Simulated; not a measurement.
fcc Pt, relaxed (plane waves) with several semilocal functionals. Each gives its own volume and its own bulk modulus:

| level | V0 (Å³/atom) | bulk modulus (GPa) | ln V0 | ln B0 |
|---|---|---|---|---|
| LDA | 14.761 | 306.8 | 2.6920 | 5.7262 |
| r²SCAN | 15.294 | 271.4 | 2.7275 | 5.6036 |
| PBE | 15.645 | 247.9 | 2.7502 | 5.5130 |

Question: Fit a straight line to ln B0 against ln V0. What does it predict for PBEsol, whose volume is 15.039 Å³/atom?

Answer: With x = ln V0 and y = ln B0: means 2.72323 and 5.61427; Σ(Δx Δy) = -0.006272, Σ(Δx²) = 0.001721, so the slope is -3.64. At x = 2.7106 the line gives y = 5.61427 + (-3.64) × (2.7106 − 2.72323) = 5.6602, or 287.2 GPa. The run with PBEsol gives 287.1 GPa, -0.0 % from the line. The rows used scatter about it by up to 0.5 %, while the largest value lies 24 % above the smallest. For comparison, PBE's own equation of state has B′ = 5.5, the slope −d ln B/d ln V at a fixed functional; the two needn't agree, since functionals also differ at one volume.

Measured: 289 GPa (measured, corrected for temperature and zero-point phonon effects; as tabulated in Levämäki et al. (2014), arXiv:1402.3671).

The crystal itself was run without spin with r²SCAN; a magnetic state was not tried in these runs.

The program's density-functional and Hartree–Fock values are scalar-relativistic unless marked +SOC, with PAW data made under PBE.

The program is a first-principles code.
